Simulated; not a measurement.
# CHAl (singlet): PBE, r2SCAN, PBE0, B3LYP, wB97M-V, HSE06, B2PLYP, RKS PBE0, RPA-PBE over displaced geometries, cc-pVTZ, part 2 of 3

Gaussian basis; cc-pVTZ, all electrons in the functionals, frozen cores in the correlation of double hybrids and RPA. Earlier steps stand in the parts before.

**13. B3LYP, displaced geometry v2**

Input file in.yaml:

```yaml
crystal:
  periodic: [false, false, false]
  atoms:
    - {symbol: Al, position_ang: [0.084376, 0.005225, 0.105804]}
    - {symbol: C, position_ang: [-0.080498, 0.013599, -1.806132]}
    - {symbol: H, position_ang: [-0.003878, -0.018825, 1.700328]}
basis:
  gaussian: {orbitals: cc-pVTZ}
magnetization: {spin_polarized: true, initial_magnetization: 0}
hamiltonian: {xc: {name: B3LYP}}
```

Command:

```sh
$ dft run in.yaml --threads 1 --pin off --events-out ev --progress --plain --max-ram 2393MiB
```

Log (excerpt; [...] marks lines left out):

```text
Functional definition: B3LYP
  name "B3LYP"
  cite "Stephens, Devlin, Chabalowski & Frisch, J. Phys. Chem. 98, 11623 (1994) doi:10.1021/j100096a001"
  cite "Becke, Phys. Rev. A 38, 3098 (1988) doi:10.1103/PhysRevA.38.3098"
  cite "Lee, Yang & Parr, Phys. Rev. B 37, 785 (1988) doi:10.1103/PhysRevB.37.785"
  cite "Vosko, Wilk & Nusair, Can. J. Phys. 58, 1200 (1980) doi:10.1139/p80-159"
[...]
509 factors; their error is unknown
[...]
mean field -7644.93032095 eV, -280.9460073750 hartree, gradient 1.6e-6 eV, S^2 1.005438; 14 other end points of the search recorded, 0 dependent functions left out
reference -7644.93051787 eV, -280.9460146115 hartree; 10, 10 occupied and 68, 68 virtual orbitals, 509 factors
Total energy: -7644.93051787 eV, -280.9460146115 hartree
```

It took 19 s on 1 thread of Arm Neoverse V1, shared host.

From the report: ⟨S²⟩ of the determinant 1.005 (pure singlet: 0.00). The determinant is far from a pure spin state, so its energy mixes those of several spin states (harmless only where they are near-degenerate, as at dissociation).

From charge 0, singlet: +0.6 meV.

**14. wB97M-V, charge 0, singlet**

Input file in.yaml:

```yaml
crystal:
  periodic: [false, false, false]
  atoms:
    - {symbol: Al, position_ang: [0.000000, 0.000000, 0.110806]}
    - {symbol: C, position_ang: [0.000000, 0.000000, -1.812723]}
    - {symbol: H, position_ang: [0.000000, 0.000000, 1.701917]}
basis:
  gaussian: {orbitals: cc-pVTZ}
magnetization: {spin_polarized: true, initial_magnetization: 0}
hamiltonian: {xc: {name: wB97M-V}}
output: {forces: true, orbitals: {seedname: orbitals}}
```

The command is unchanged.

Log:

```text
Functional definition: wB97M-V
  name "wB97M-V"
  cite "Mardirossian & Head-Gordon, J. Chem. Phys. 144, 214110 (2016) doi:10.1063/1.4952647"
  cite "Becke, J. Chem. Phys. 107, 8554 (1997) doi:10.1063/1.475007"
  cite "Vydrov & Van Voorhis, J. Chem. Phys. 133, 244103 (2010) doi:10.1063/1.3521275"
  # Of w^i u^j: cxij and so on, Table III.
  parameter omega = 0.3/bohr
  parameter cx = 0.15
  parameter cx01 = 1.007
  parameter cx10 = 0.259
  parameter css00 = 0.443
  parameter css04 = -1.437
  parameter css10 = -4.535
  parameter css20 = -3.390
  parameter css43 = 4.278
  parameter cos00 = 1.000
  parameter cos10 = 1.358
  parameter cos20 = 2.924
  parameter cos21 = -8.812
  parameter cos60 = -1.390
  parameter cos61 = 9.142
  parameter b = 6.0
  parameter c = 0.01
  gx(w, u) = 1 - cx + cx01*u + cx10*w
  gss(w, u) = css00 + css04*u^4 + css10*w + css20*w^2 + css43*w^4*u^3
  gos(w, u) = cos00 + cos10*w + (cos20 + cos21*u)*w^2 + (cos60 + cos61*u)*w^6
  exchange = spin_sum(e_x_unif_sr(omega)*gx(b97_w, b97_u_x)) + cx*exact_x_sr(omega) + exact_x_lr(omega)
  correlation = spin_sum(e_c_pw_mod_same_spin*gss(b97_w, b97_u_same))
      + integral(e_c_pw_mod_opposite_spin*gos(b97_w_opposite, b97_u_opposite)) + vv10(b, c)
497 factors; their error is unknown
123 factors; integrals over basis functions are off by at most 7.2e-5 eV
mean field evaluation 1: about -7640.1984 eV, gradient 1.8e1 eV
mean field evaluation 2: about -7639.0788 eV, gradient 2.2e1 eV
mean field evaluation 4: about -7642.5244 eV, gradient 4.0e-1 eV
mean field evaluation 8: about -7642.5374 eV, gradient 9.6e-2 eV
mean field evaluation 16: about -7642.5377 eV, gradient 2.0e-5 eV
mean field evaluation 32: about -7643.1020 eV, gradient 5.0e-5 eV
mean field evaluation 64: about -7642.4413 eV, gradient 2.6e0 eV
mean field -7643.10195977 eV, -280.8788163410 hartree, gradient 5.0e-5 eV, S^2 1.001650; 9 other end points of the search recorded, 0 dependent functions left out
the calculation of the forces begins
reference -7643.10199879 eV, -280.8788177748 hartree; 10, 10 occupied and 68, 68 virtual orbitals, 497 factors
Total energy: -7643.10199879 eV, -280.8788177748 hartree
Atom 0 at     0.000000     0.000000     0.110806 Å, force    -0.000000     0.000000    -0.166602 eV/Å
Atom 1 at     0.000000     0.000000    -1.812723 Å, force    -0.000000     0.000000     0.291988 eV/Å
Atom 2 at     0.000000     0.000000     1.701917 Å, force    -0.000000    -0.000000    -0.125385 eV/Å
Dipole moment:     0.000000    -0.000000     0.771166 e Å
```

Run time: 30 s. Hardware: 1 thread of Arm Neoverse V1, shared host.

From the report: ⟨S²⟩ of the determinant 1.002 (pure singlet: 0.00). The determinant is far from a pure spin state, so its energy mixes those of several spin states (harmless only where they are near-degenerate, as at dissociation).

**15. wB97M-V, displaced geometry v1**

Input file in.yaml:

```yaml
crystal:
  periodic: [false, false, false]
  atoms:
    - {symbol: Al, position_ang: [-0.015433, -0.009008, 0.132446]}
    - {symbol: C, position_ang: [-0.016266, -0.025151, -1.802236]}
    - {symbol: H, position_ang: [0.031698, 0.034159, 1.669790]}
basis:
  gaussian: {orbitals: cc-pVTZ}
magnetization: {spin_polarized: true, initial_magnetization: 0}
hamiltonian: {xc: {name: wB97M-V}}
output: {forces: true, orbitals: {seedname: orbitals}}
```

Launched as before.

Log:

```text
Functional definition: wB97M-V
  name "wB97M-V"
  cite "Mardirossian & Head-Gordon, J. Chem. Phys. 144, 214110 (2016) doi:10.1063/1.4952647"
  cite "Becke, J. Chem. Phys. 107, 8554 (1997) doi:10.1063/1.475007"
  cite "Vydrov & Van Voorhis, J. Chem. Phys. 133, 244103 (2010) doi:10.1063/1.3521275"
  # Of w^i u^j: cxij and so on, Table III.
  parameter omega = 0.3/bohr
  parameter cx = 0.15
  parameter cx01 = 1.007
  parameter cx10 = 0.259
  parameter css00 = 0.443
  parameter css04 = -1.437
  parameter css10 = -4.535
  parameter css20 = -3.390
  parameter css43 = 4.278
  parameter cos00 = 1.000
  parameter cos10 = 1.358
  parameter cos20 = 2.924
  parameter cos21 = -8.812
  parameter cos60 = -1.390
  parameter cos61 = 9.142
  parameter b = 6.0
  parameter c = 0.01
  gx(w, u) = 1 - cx + cx01*u + cx10*w
  gss(w, u) = css00 + css04*u^4 + css10*w + css20*w^2 + css43*w^4*u^3
  gos(w, u) = cos00 + cos10*w + (cos20 + cos21*u)*w^2 + (cos60 + cos61*u)*w^6
  exchange = spin_sum(e_x_unif_sr(omega)*gx(b97_w, b97_u_x)) + cx*exact_x_sr(omega) + exact_x_lr(omega)
  correlation = spin_sum(e_c_pw_mod_same_spin*gss(b97_w, b97_u_same))
      + integral(e_c_pw_mod_opposite_spin*gos(b97_w_opposite, b97_u_opposite)) + vv10(b, c)
497 factors; their error is unknown
123 factors; integrals over basis functions are off by at most 6.8e-5 eV
mean field evaluation 1: about -7640.1657 eV, gradient 1.8e1 eV
mean field evaluation 2: about -7639.0314 eV, gradient 2.2e1 eV
mean field evaluation 4: about -7642.5113 eV, gradient 4.0e-1 eV
mean field evaluation 8: about -7642.5242 eV, gradient 9.4e-2 eV
mean field evaluation 16: about -7642.5245 eV, gradient 4.5e-5 eV
mean field evaluation 32: about -7643.0848 eV, gradient 5.3e-5 eV
mean field evaluation 64: about -7640.1657 eV, gradient 1.8e1 eV
mean field evaluation 96: about -7643.0848 eV, gradient 8.8e-9 eV
mean field -7643.08475151 eV, -280.8781839490 hartree, gradient 1.6e-10 eV, S^2 1.001657; 17 other end points of the search recorded, 0 dependent functions left out
the calculation of the forces begins
reference -7643.08479055 eV, -280.8781853839 hartree; 10, 10 occupied and 68, 68 virtual orbitals, 497 factors
Total energy: -7643.08479055 eV, -280.8781853839 hartree
Atom 0 at    -0.015433    -0.009008     0.132446 Å, force    -0.003237    -0.011108    -1.115246 eV/Å
Atom 1 at    -0.016266    -0.025151    -1.802236 Å, force    -0.007006    -0.000663     0.484965 eV/Å
Atom 2 at     0.031698     0.034159     1.669790 Å, force     0.010243     0.011771     0.630281 eV/Å
Dipole moment:    -0.005014     0.003151     0.796732 e Å
```

Wall time 2.2 min (1 thread of Arm Neoverse V1, shared host).

From the report: ⟨S²⟩ of the determinant 1.002 (pure singlet: 0.00). The determinant is far from a pure spin state, so its energy mixes those of several spin states (harmless only where they are near-degenerate, as at dissociation).

From charge 0, singlet: +17.2 meV.

**16. HSE06, charge 0, singlet**

Input file in.yaml:

```yaml
crystal:
  periodic: [false, false, false]
  atoms:
    - {symbol: Al, position_ang: [0.000000, 0.000000, 0.110806]}
    - {symbol: C, position_ang: [0.000000, 0.000000, -1.812723]}
    - {symbol: H, position_ang: [0.000000, 0.000000, 1.701917]}
basis:
  gaussian: {orbitals: cc-pVTZ}
magnetization: {spin_polarized: true, initial_magnetization: 0}
hamiltonian: {xc: {name: HSE06}}
```

Launched as before.

Log (excerpt; [...] marks lines left out):

```text
Functional definition: HSE06
  name "HSE06"
  cite "Heyd, Scuseria & Ernzerhof, J. Chem. Phys. 118, 8207 (2003) doi:10.1063/1.1564060"
  cite "Krukau, Vydrov, Izmaylov & Scuseria, J. Chem. Phys. 125, 224106 (2006) doi:10.1063/1.2404663"
  cite "Heyd & Scuseria, J. Chem. Phys. 120, 7274 (2004) doi:10.1063/1.1668634"
  cite "Ernzerhof & Perdew, J. Chem. Phys. 109, 3313 (1998) doi:10.1063/1.476928"
[...]
518 factors; their error is unknown
50 factors; integrals over basis functions are off by at most 6.8e-6 eV
[...]
mean field -7639.47481030 eV, -280.7455210567 hartree, gradient 1.6e-5 eV, S^2 1.006993; 7 other end points of the search recorded, 0 dependent functions left out
reference -7639.47484454 eV, -280.7455223150 hartree; 10, 10 occupied and 68, 68 virtual orbitals, 518 factors
Total energy: -7639.47484454 eV, -280.7455223150 hartree
```

Run time: 7.5 s. Hardware: 1 thread of Arm Neoverse V1, shared host.

From the report: ⟨S²⟩ of the determinant 1.007 (pure singlet: 0.00). The determinant is far from a pure spin state, so its energy mixes those of several spin states (harmless only where they are near-degenerate, as at dissociation).

**17. HSE06, displaced geometry v2**

Input file in.yaml:

```yaml
crystal:
  periodic: [false, false, false]
  atoms:
    - {symbol: Al, position_ang: [0.084376, 0.005225, 0.105804]}
    - {symbol: C, position_ang: [-0.080498, 0.013599, -1.806132]}
    - {symbol: H, position_ang: [-0.003878, -0.018825, 1.700328]}
basis:
  gaussian: {orbitals: cc-pVTZ}
magnetization: {spin_polarized: true, initial_magnetization: 0}
hamiltonian: {xc: {name: HSE06}}
```

Launched as before.

Log (excerpt; [...] marks lines left out):

```text
Functional definition: HSE06
  name "HSE06"
  cite "Heyd, Scuseria & Ernzerhof, J. Chem. Phys. 118, 8207 (2003) doi:10.1063/1.1564060"
  cite "Krukau, Vydrov, Izmaylov & Scuseria, J. Chem. Phys. 125, 224106 (2006) doi:10.1063/1.2404663"
  cite "Heyd & Scuseria, J. Chem. Phys. 120, 7274 (2004) doi:10.1063/1.1668634"
  cite "Ernzerhof & Perdew, J. Chem. Phys. 109, 3313 (1998) doi:10.1063/1.476928"
[...]
518 factors; their error is unknown
50 factors; integrals over basis functions are off by at most 6.8e-6 eV
[...]
mean field -7639.47425853 eV, -280.7455007795 hartree, gradient 1.6e-6 eV, S^2 1.007831; 13 other end points of the search recorded, 0 dependent functions left out
reference -7639.47429291 eV, -280.7455020428 hartree; 10, 10 occupied and 68, 68 virtual orbitals, 518 factors
Total energy: -7639.47429291 eV, -280.7455020428 hartree
```

It took 18 s on 1 thread of Arm Neoverse V1, shared host.

From the report: ⟨S²⟩ of the determinant 1.008 (pure singlet: 0.00). The determinant is far from a pure spin state, so its energy mixes those of several spin states (harmless only where they are near-degenerate, as at dissociation).

From charge 0, singlet: +0.6 meV.

**18. B2PLYP, charge 0, singlet**

Input file in.yaml:

```yaml
crystal:
  periodic: [false, false, false]
  atoms:
    - {symbol: Al, position_ang: [0.000000, 0.000000, 0.110806]}
    - {symbol: C, position_ang: [0.000000, 0.000000, -1.812723]}
    - {symbol: H, position_ang: [0.000000, 0.000000, 1.701917]}
basis:
  gaussian: {orbitals: cc-pVTZ}
magnetization: {spin_polarized: true, initial_magnetization: 0}
hamiltonian: {xc: {name: B2PLYP}}
correlation: {electrons: outside_noble_gas}
```

The command is unchanged.

Log (excerpt; [...] marks lines left out):

```text
Functional definition: B2PLYP
  name "B2PLYP"
  cite "Grimme, J. Chem. Phys. 124, 034108 (2006) doi:10.1063/1.2148954"
  cite "Becke, Phys. Rev. A 38, 3098 (1988) doi:10.1103/PhysRevA.38.3098"
  cite "Lee, Yang & Parr, Phys. Rev. B 37, 785 (1988) doi:10.1103/PhysRevB.37.785"
[...]
474 factors; integrals over basis functions are off by at most 1.4e-3 eV
[...]
mean field -7638.35706080 eV, -280.7044445199 hartree, gradient 3.5e-6 eV, S^2 1.007785; 9 other end points of the search recorded, 0 dependent functions left out
6 core orbitals not correlated: weight in the atoms' cores, before any rotation towards them, 1.000 or more for the frozen orbitals, at most 0.000 for the correlated occupied ones
reference -7638.35718416 eV, -280.7044490533 hartree; 4, 4 occupied and 68, 68 virtual orbitals, 474 factors
second order -6.35459794 eV of doubles, -0.00000000 eV of singles
Total energy: -7640.07292560 eV, -280.7675013884 hartree
```

It took 9.5 s on 1 thread of Arm Neoverse V1, shared host.

From the report: ⟨S²⟩ of the determinant 1.008 (pure singlet: 0.00). The determinant is far from a pure spin state, so its energy mixes those of several spin states (harmless only where they are near-degenerate, as at dissociation).

**19. B2PLYP, displaced geometry v1**

Input file in.yaml:

```yaml
crystal:
  periodic: [false, false, false]
  atoms:
    - {symbol: Al, position_ang: [-0.015433, -0.009008, 0.132446]}
    - {symbol: C, position_ang: [-0.016266, -0.025151, -1.802236]}
    - {symbol: H, position_ang: [0.031698, 0.034159, 1.669790]}
basis:
  gaussian: {orbitals: cc-pVTZ}
magnetization: {spin_polarized: true, initial_magnetization: 0}
hamiltonian: {xc: {name: B2PLYP}}
correlation: {electrons: outside_noble_gas}
```

The command is unchanged.

Log (excerpt; [...] marks lines left out):

```text
Functional definition: B2PLYP
  name "B2PLYP"
  cite "Grimme, J. Chem. Phys. 124, 034108 (2006) doi:10.1063/1.2148954"
  cite "Becke, Phys. Rev. A 38, 3098 (1988) doi:10.1103/PhysRevA.38.3098"
  cite "Lee, Yang & Parr, Phys. Rev. B 37, 785 (1988) doi:10.1103/PhysRevB.37.785"
[...]
474 factors; integrals over basis functions are off by at most 1.2e-3 eV
[...]
mean field -7638.33806131 eV, -280.7037463015 hartree, gradient 2.9e-6 eV, S^2 1.007879; 12 other end points of the search recorded, 0 dependent functions left out
6 core orbitals not correlated: weight in the atoms' cores, before any rotation towards them, 1.000 or more for the frozen orbitals, at most 0.000 for the correlated occupied ones
reference -7638.33818473 eV, -280.7037508372 hartree; 4, 4 occupied and 68, 68 virtual orbitals, 474 factors
second order -6.35231906 eV of doubles, -0.00000000 eV of singles
Total energy: -7640.05331087 eV, -280.7667805605 hartree
```

Wall time 90 s (1 thread of Arm Neoverse V1, shared host).

From the report: ⟨S²⟩ of the determinant 1.008 (pure singlet: 0.00). The determinant is far from a pure spin state, so its energy mixes those of several spin states (harmless only where they are near-degenerate, as at dissociation).

From charge 0, singlet: +19.6 meV.

**20. B2PLYP, displaced geometry v2**

Input file in.yaml:

```yaml
crystal:
  periodic: [false, false, false]
  atoms:
    - {symbol: Al, position_ang: [0.084376, 0.005225, 0.105804]}
    - {symbol: C, position_ang: [-0.080498, 0.013599, -1.806132]}
    - {symbol: H, position_ang: [-0.003878, -0.018825, 1.700328]}
basis:
  gaussian: {orbitals: cc-pVTZ}
magnetization: {spin_polarized: true, initial_magnetization: 0}
hamiltonian: {xc: {name: B2PLYP}}
correlation: {electrons: outside_noble_gas}
```

The command is unchanged.

Log (excerpt; [...] marks lines left out):

```text
Functional definition: B2PLYP
  name "B2PLYP"
  cite "Grimme, J. Chem. Phys. 124, 034108 (2006) doi:10.1063/1.2148954"
  cite "Becke, Phys. Rev. A 38, 3098 (1988) doi:10.1103/PhysRevA.38.3098"
  cite "Lee, Yang & Parr, Phys. Rev. B 37, 785 (1988) doi:10.1103/PhysRevB.37.785"
[...]
474 factors; integrals over basis functions are off by at most 1.2e-3 eV
[...]
mean field -7638.35645499 eV, -280.7044222568 hartree, gradient 2.5e-10 eV, S^2 1.009947; 11 other end points of the search recorded, 0 dependent functions left out
6 core orbitals not correlated: weight in the atoms' cores, before any rotation towards them, 1.000 or more for the frozen orbitals, at most 0.000 for the correlated occupied ones
reference -7638.35657886 eV, -280.7044268089 hartree; 4, 4 occupied and 68, 68 virtual orbitals, 474 factors
second order -6.35103044 eV of doubles, -0.00000000 eV of singles
Total energy: -7640.07135708 eV, -280.7674437462 hartree
```

Run time: 49 s. Hardware: 1 thread of Arm Neoverse V1, shared host.

From the report: ⟨S²⟩ of the determinant 1.010 (pure singlet: 0.00). The determinant is far from a pure spin state, so its energy mixes those of several spin states (harmless only where they are near-degenerate, as at dissociation).

From charge 0, singlet: +1.6 meV.

**21. RKS PBE0, charge 0, singlet**

Input file in.yaml:

```yaml
crystal:
  periodic: [false, false, false]
  atoms:
    - {symbol: Al, position_ang: [0.000000, 0.000000, 0.110806]}
    - {symbol: C, position_ang: [0.000000, 0.000000, -1.812723]}
    - {symbol: H, position_ang: [0.000000, 0.000000, 1.701917]}
basis:
  gaussian: {orbitals: cc-pVTZ}
hamiltonian: {xc: {name: PBE0}}
```

Same command.

Log (excerpt; [...] marks lines left out):

```text
Functional definition: PBE0
  name "PBE0"
  cite "Adamo & Barone, J. Chem. Phys. 110, 6158 (1999) doi:10.1063/1.478522"
  cite "Perdew, Burke & Ernzerhof, Phys. Rev. Lett. 77, 3865 (1996) doi:10.1103/PhysRevLett.77.3865"
  parent pbe
[...]
518 factors; their error is unknown
[...]
mean field -7638.71569908 eV, -280.7176242338 hartree, gradient 5.3e-5 eV, S^2 0.000000; 0 other end points of the search recorded, 0 dependent functions left out
reference -7638.71572345 eV, -280.7176251294 hartree; 10, 10 occupied and 68, 68 virtual orbitals, 518 factors
Total energy: -7638.71572345 eV, -280.7176251294 hartree
```

Wall time 0.78 s (1 thread of Arm Neoverse V1, shared host).

**22. RKS PBE0, displaced geometry v1**

Input file in.yaml:

```yaml
crystal:
  periodic: [false, false, false]
  atoms:
    - {symbol: Al, position_ang: [-0.015433, -0.009008, 0.132446]}
    - {symbol: C, position_ang: [-0.016266, -0.025151, -1.802236]}
    - {symbol: H, position_ang: [0.031698, 0.034159, 1.669790]}
basis:
  gaussian: {orbitals: cc-pVTZ}
hamiltonian: {xc: {name: PBE0}}
```

The command is unchanged.

Log (excerpt; [...] marks lines left out):

```text
Functional definition: PBE0
  name "PBE0"
  cite "Adamo & Barone, J. Chem. Phys. 110, 6158 (1999) doi:10.1063/1.478522"
  cite "Perdew, Burke & Ernzerhof, Phys. Rev. Lett. 77, 3865 (1996) doi:10.1103/PhysRevLett.77.3865"
  parent pbe
[...]
518 factors; their error is unknown
[...]
mean field -7638.69489978 eV, -280.7168598737 hartree, gradient 6.4e-6 eV, S^2 0.000000; 1 other end points of the search recorded, 0 dependent functions left out
reference -7638.69492406 eV, -280.7168607659 hartree; 10, 10 occupied and 68, 68 virtual orbitals, 518 factors
Total energy: -7638.69492406 eV, -280.7168607659 hartree
```

Run time: 4.2 s. Hardware: 1 thread of Arm Neoverse V1, shared host.

From charge 0, singlet: +20.8 meV.

**23. RKS PBE0, displaced geometry v2**

Input file in.yaml:

```yaml
crystal:
  periodic: [false, false, false]
  atoms:
    - {symbol: Al, position_ang: [0.084376, 0.005225, 0.105804]}
    - {symbol: C, position_ang: [-0.080498, 0.013599, -1.806132]}
    - {symbol: H, position_ang: [-0.003878, -0.018825, 1.700328]}
basis:
  gaussian: {orbitals: cc-pVTZ}
hamiltonian: {xc: {name: PBE0}}
```

The command is unchanged.

Log (excerpt; [...] marks lines left out):

```text
Functional definition: PBE0
  name "PBE0"
  cite "Adamo & Barone, J. Chem. Phys. 110, 6158 (1999) doi:10.1063/1.478522"
  cite "Perdew, Burke & Ernzerhof, Phys. Rev. Lett. 77, 3865 (1996) doi:10.1103/PhysRevLett.77.3865"
  parent pbe
[...]
518 factors; their error is unknown
[...]
mean field -7638.71024160 eV, -280.7174236749 hartree, gradient 4.3e-6 eV, S^2 0.000000; 1 other end points of the search recorded, 0 dependent functions left out
reference -7638.71026632 eV, -280.7174245836 hartree; 10, 10 occupied and 68, 68 virtual orbitals, 518 factors
Total energy: -7638.71026632 eV, -280.7174245836 hartree
```

Run time: 2.5 s. Hardware: 1 thread of Arm Neoverse V1, shared host.

From charge 0, singlet: +5.5 meV.

**24. RPA-PBE, charge 0, singlet**

Input file in.yaml:

```yaml
crystal:
  periodic: [false, false, false]
  atoms:
    - {symbol: Al, position_ang: [0.000000, 0.000000, 0.110806]}
    - {symbol: C, position_ang: [0.000000, 0.000000, -1.812723]}
    - {symbol: H, position_ang: [0.000000, 0.000000, 1.701917]}
basis:
  gaussian: {orbitals: cc-pVTZ}
magnetization: {spin_polarized: true, initial_magnetization: 0}
hamiltonian: {xc: {name: PBE}}
correlation: {method: rpa, electrons: outside_noble_gas}
```

The command is unchanged.

Log (excerpt; [...] marks lines left out):

```text
Functional definition: PBE
  name "PBE"
  cite "Perdew, Burke & Ernzerhof, Phys. Rev. Lett. 77, 3865 (1996) doi:10.1103/PhysRevLett.77.3865"
  parent pbe
[...]
474 factors; integrals over basis functions are off by at most 1.4e-3 eV
[...]
mean field -7639.13452106 eV, -280.7330156575 hartree, gradient 2.0e-6 eV, S^2 1.005933; 12 other end points of the search recorded, 0 dependent functions left out
6 core orbitals not correlated: weight in the atoms' cores, before any rotation towards them, 1.000 or more for the frozen orbitals, at most 0.000 for the correlated occupied ones
reference -7623.32202728 eV, -280.1519172292 hartree; 4, 4 occupied and 68, 68 virtual orbitals, 474 factors
Total energy: -7633.37096924 eV, -280.5212090348 hartree
```

Run time: 14 s. Hardware: 1 thread of Arm Neoverse V1, shared host.

From the report: ⟨S²⟩ of the determinant 1.006 (pure singlet: 0.00). The determinant is far from a pure spin state, so its energy mixes those of several spin states (harmless only where they are near-degenerate, as at dissociation).

(Part 2 of 3 ends here.)
